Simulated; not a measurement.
A calculation on spinel ZnGa2O4 returned lattice constant a 8.304 Å, bulk modulus 202 GPa, cohesive energy 4.77 eV/atom.

For reference: lattice constant a 8.336 Å (measured, temperature not stated, not corrected to a static lattice; as tabulated in Errandonea et al. (2009), arXiv:1005.0264).

Question: Which level of theory produced these numbers?
(A) PBE
(B) r²SCAN-D4
(C) revPBE
(D) RPBE

Answer: B, r²SCAN-D4

The others give: revPBE 8.506 Å, 159 GPa, 4.05 eV/atom; RPBE 8.529 Å, 155 GPa, 4.00 eV/atom; PBE 8.448 Å, 169 GPa, 4.45 eV/atom.

Unless a cell is named, each level is at its own relaxed cell (PBE 10.77, r²SCAN-D4 10.23, revPBE 10.99, RPBE 11.08 Å³/atom).

The program's density-functional and Hartree–Fock values are scalar-relativistic unless marked +SOC, with PAW data made under PBE.
